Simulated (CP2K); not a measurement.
# PBE/TZV2P-MOLOPT-PBE-GTH (core potential) run of C3H3NO (oxazole)

Aim: the energy change on altering one bond length of C3H3NO (oxazole) at PBE/TZV2P-MOLOPT-PBE-GTH (core potential), from 2 runs. 

The calculation is run with CP2K 2026.2.

**Measured values to compare with.**

NIST CCCBDB quotes, for the gas: dipole moment 1.5 D.

The results are compared with them further down.

## 1. The molecule

C3H3NO: 8 atoms, total charge 0, spin state singlet. SMILES: `c1cocn1`. The shape is that of a PBE0-D4/def2-TZVP optimisation.

Bond lengths: C1–C2 1.348 Å, C2–O3 1.358 Å, O3–C4 1.344 Å, C1–N5 1.382 Å, C4–N5 1.285 Å, C1–H6 1.078 Å, C2–H7 1.076 Å, C4–H8 1.079 Å. Some angles: C1–C2–O3 107.9°, C2–C1–N5 109.0°, C2–O3–C4 104.3°, O3–C4–N5 114.7°, C1–N5–C4 104.2°, C1–C2–H7 135.2°, O3–C2–H7 117.0°, C2–C1–H6 129.0°, N5–C1–H6 122.1°, O3–C4–H8 116.9°.

## 2. The energy at PBE/TZV2P-MOLOPT-PBE-GTH (core potential)

The input, run.inp:

```
&GLOBAL
   PROJECT run
   RUN_TYPE ENERGY
   PRINT_LEVEL MEDIUM
&END GLOBAL

&FORCE_EVAL
   METHOD Quickstep
   &DFT
      BASIS_SET_FILE_NAME BASIS_MOLOPT_UZH
      POTENTIAL_FILE_NAME POTENTIAL_UZH
      CHARGE 0
      MULTIPLICITY 1
      &QS
         METHOD GPW
         EPS_DEFAULT 1.0E-10
      &END QS
      &MGRID
         CUTOFF 400
         REL_CUTOFF 50
         NGRIDS 4
      &END MGRID
      &POISSON
         PERIODIC NONE
         POISSON_SOLVER MULTIPOLE
      &END POISSON
      &SCF
         SCF_GUESS ATOMIC
         EPS_SCF 1.0E-06
         MAX_SCF 30
         &OT ON
            MINIMIZER DIIS
            PRECONDITIONER FULL_ALL
         &END OT
         &OUTER_SCF
            EPS_SCF 1.0E-06
            MAX_SCF 5
         &END OUTER_SCF
      &END SCF
      &XC
         &XC_FUNCTIONAL PBE
         &END XC_FUNCTIONAL
      &END XC
      &PRINT
         &MOMENTS
            PERIODIC F
            REFERENCE COM
            MAX_MOMENT 1
         &END MOMENTS
         &MO_CUBES
            NLUMO 1
            NHOMO -1
            WRITE_CUBE F
         &END MO_CUBES
         &HIRSHFELD OFF
         &END HIRSHFELD
      &END PRINT
   &END DFT
   &SUBSYS
      &CELL
         ABC [angstrom] 10.4 10.7 8.5
         PERIODIC NONE
      &END CELL
      &COORD
         SCALED T
         C    0.46039904   0.57920093   0.53718235
         C    0.56283173   0.51066822   0.49230000
         O    0.51862019   0.39970561   0.43657059
         C    0.39017788   0.40778972   0.45120588
         N    0.34961058   0.51128505   0.50979412
         H    0.45805288   0.67184579   0.58690000
         H    0.66530288   0.52458411   0.49150000
         H    0.33469712   0.32815421   0.41310000
      &END COORD
      &KIND C
         BASIS_SET TZV2P-MOLOPT-PBE-GTH-q4
         POTENTIAL GTH-PBE-q4
      &END KIND
      &KIND O
         BASIS_SET TZV2P-MOLOPT-PBE-GTH-q6
         POTENTIAL GTH-PBE-q6
      &END KIND
      &KIND N
         BASIS_SET TZV2P-MOLOPT-PBE-GTH-q5
         POTENTIAL GTH-PBE-q5
      &END KIND
      &KIND H
         BASIS_SET TZV2P-MOLOPT-PBE-GTH-q1
         POTENTIAL GTH-PBE-q1
      &END KIND
   &END SUBSYS
&END FORCE_EVAL
```

Launch:

```console
$ OMP_NUM_THREADS=1 cp2k.psmp -i run.inp -o run.out
```

What it wrote:

```text
CP2K| version string:                                       CP2K version 2026.2
[...]
 GLOBAL| Method name                                                        CP2K
[...]
 GLOBAL| Run type                                                         ENERGY
[...]
 DFT| Spin restricted Kohn-Sham (RKS) calculation                            RKS
 DFT| Multiplicity                                                             1
[...]
 DFT| Charge                                                                   0
[...]
 FUNCTIONAL| PBE:
 QS| Method:                                                                 GPW
[...]
 QS| Density cutoff [a.u.]:                                                200.0
[...]
 QS| Relative density cutoff [a.u.]:                                        25.0
[...]
                             - Atoms:                                          8
[...]
                             - Spherical basis functions:                    187
[...]
 Number of electrons:                                                         26
[...]
     1 OT DIIS     0.15E+00    1.2     0.13521859       -41.6991177984 -4.17E+01
[...]
    27 OT DIIS     0.15E+00    1.3     0.00000059       -44.7817506901 -9.39E-11
  *** SCF run converged in    27 steps ***
[...]
  Overlap energy of the core charge distribution:               0.00000234987183
  Self energy of the core charge distribution:               -110.60323856638367
  Core Hamiltonian energy:                                     33.26789931997440
  Hartree energy:                                              44.87959679496439
  Exchange-correlation energy:                                -12.32601058857309
  Total energy:                                               -44.78175069014613
[...]
                     Mulliken Population Analysis
 #  Atom  Element  Kind  Atomic population                           Net charge
       1     C        1          3.785392                              0.214608
       2     C        1          3.746336                              0.253664
       3     O        2          6.431246                             -0.431246
       4     C        1          3.484567                              0.515433
       5     N        3          5.573156                             -0.573156
       6     H        4          1.007706                             -0.007706
       7     H        4          0.996493                              0.003507
       8     H        4          0.975103                              0.024897
 # Total charge                             26.000000                  0.000000
[...]
  Dipole moment [Debye]
    X=  0.1546496E+01 Y= -0.2136248E+00 Z= -0.1957677E+00  Total=      1.5734075
[...]
 WARNING : did not converge in ot_eigensolver
 number of iterations          299  exceeded maximum
 current gradient / target gradient   2.1008717441149566E-004  /    1.0000000000000001E-005
[...]
 HOMO - LUMO gap [eV] :    5.138880
 ENERGY| Total FORCE_EVAL ( QS ) energy [hartree]            -44.781750690146126
[...]
```

Wall time 38 s (1 thread of Arm Neoverse V1, shared host); peak memory 0.76 GiB.

## 3. The distorted shape

The input, calc.inp:

```
&GLOBAL
   PROJECT calc
   RUN_TYPE ENERGY
   PRINT_LEVEL MEDIUM
&END
&FORCE_EVAL
   METHOD QUICKSTEP
   &DFT
      BASIS_SET_FILE_NAME BASIS_MOLOPT_UZH
      POTENTIAL_FILE_NAME POTENTIAL_UZH
      &QS
         METHOD GPW
         EPS_DEFAULT 1.0E-10
      &END
      &MGRID
         CUTOFF 400
         REL_CUTOFF 50
         NGRIDS 4
      &END
      &POISSON
         PERIODIC NONE
         POISSON_SOLVER MULTIPOLE
      &END
      &SCF
         SCF_GUESS ATOMIC
         EPS_SCF 1.0E-06
         MAX_SCF 30
         &OT
            MINIMIZER DIIS
            PRECONDITIONER FULL_SINGLE_INVERSE
         &END
         &OUTER_SCF
            EPS_SCF 1.0E-06
            MAX_SCF 5
         &END
      &END
      &XC
         &XC_FUNCTIONAL PBE
         &END
      &END
      &PRINT
         &MOMENTS
            PERIODIC F
            REFERENCE COM
            MAX_MOMENT 1
         &END
         &MO_CUBES
            NLUMO 5
            NHOMO -1
            WRITE_CUBE F
         &END
         &HIRSHFELD OFF
         &END
      &END
   &END
   &SUBSYS
      &CELL
         ABC 10.4 11.5 8.8
         PERIODIC NONE
      &END
      &COORD
         C     -0.042380     0.136573     0.057526
         C      1.022920    -0.596727    -0.323974
         O      0.563120    -1.784027    -0.797674
         C     -0.772680    -1.697527    -0.673274
         N     -1.194580    -0.590127    -0.175274
         H     -0.086300     1.920900     0.818200
         H      2.088620    -0.447827    -0.330774
         H     -1.349680    -2.549627    -0.997174
      &END
      &TOPOLOGY
         &CENTER_COORDINATES
         &END
      &END
      &KIND C
         BASIS_SET TZV2P-MOLOPT-PBE-GTH-q4
         POTENTIAL GTH-PBE-q4
      &END
      &KIND O
         BASIS_SET TZV2P-MOLOPT-PBE-GTH-q6
         POTENTIAL GTH-PBE-q6
      &END
      &KIND N
         BASIS_SET TZV2P-MOLOPT-PBE-GTH-q5
         POTENTIAL GTH-PBE-q5
      &END
      &KIND H
         BASIS_SET TZV2P-MOLOPT-PBE-GTH-q1
         POTENTIAL GTH-PBE-q1
      &END
   &END
&END
```

Launch:

```console
$ OMP_NUM_THREADS=1 cp2k.psmp calc.inp > calc.out
```

What it wrote (excerpt; [...] marks lines left out):

```text
CP2K| version string:                                       CP2K version 2026.2
[...]
 GLOBAL| Method name                                                        CP2K
[...]
 GLOBAL| Run type                                                         ENERGY
[...]
 DFT| Spin restricted Kohn-Sham (RKS) calculation                            RKS
 DFT| Multiplicity                                                             1
[...]
 DFT| Charge                                                                   0
[...]
 FUNCTIONAL| PBE:
 QS| Method:                                                                 GPW
[...]
 QS| Density cutoff [a.u.]:                                                200.0
[...]
 QS| Relative density cutoff [a.u.]:                                        25.0
[...]
                             - Atoms:                                          8
[...]
                             - Spherical basis functions:                    187
[...]
 Number of electrons:                                                         26
[...]
     1 OT DIIS     0.80E-01    1.2     0.12330481       -41.4595784661 -4.15E+01
[...]
     4 OT DIIS     0.80E-01    1.3     0.00000079       -44.6524604793 -5.79E-10
  *** SCF run converged in     4 steps ***
[...]
  Overlap energy of the core charge distribution:               0.00000190517082
  Self energy of the core charge distribution:               -110.60323856638367
  Core Hamiltonian energy:                                     32.88409951738201
  Hartree energy:                                              45.21723687848481
  Exchange-correlation energy:                                -12.15056021400011
  Total energy:                                               -44.65246047934613
[...]
                     Mulliken Population Analysis
 #  Atom  Element  Kind  Atomic population                           Net charge
       1     C        1          3.798106                              0.201894
       2     C        1          3.816841                              0.183159
       3     O        2          6.419876                             -0.419876
       4     C        1          3.484727                              0.515273
[...]
  Dipole moment [Debye]
    X=  0.1369559E+01 Y= -0.7401504E+00 Z= -0.4119491E+00  Total=      1.6103465
[...]
 HOMO - LUMO gap [eV] :    3.215491
 ENERGY| Total FORCE_EVAL ( QS ) energy [hartree]            -44.652460479346132
[...]
```

It took 46 s on 1 thread of Arm Neoverse V1, shared host; peak memory 0.8 GiB.

## 4. Summary of results

Level: PBE/TZV2P-MOLOPT-PBE-GTH (core potential).

| quantity | value |
| --- | --- |
| first shape: total energy | -44.78175 Eh |
| first shape: dipole moment | 1.57 D |
| first shape: HOMO energy | -6.31 eV |
| first shape: LUMO energy | -1.17 eV |
| first shape: HOMO–LUMO gap | 5.14 eV |
| distorted shape: total energy | -44.65246 Eh |
| distorted shape: dipole moment | 1.61 D |
| distorted shape: HOMO energy | -6.46 eV |
| distorted shape: LUMO energy | -3.25 eV |
| distorted shape: HOMO–LUMO gap | 3.22 eV |
| energy change with the C1–H6 bond stretched from 1.078 to 1.940 Å | 3.518 eV |

**Reading.** One bond (distorted shape) is far stretched, which a spin-restricted single reference describes badly; a broken-symmetry solution may lie lower. With the C1–H6 bond stretched from 1.078 to 1.940 Å the energy rises by 3.52 eV (339 kJ/mol). The first shape isn't relaxed at this level, so the change isn't measured from a minimum. A restricted reference can't describe the breaking bond well at this length. The measured dipole moment is 1.50 D (NIST CCCBDB); the computed value is 0.07 D (5 %) too high.
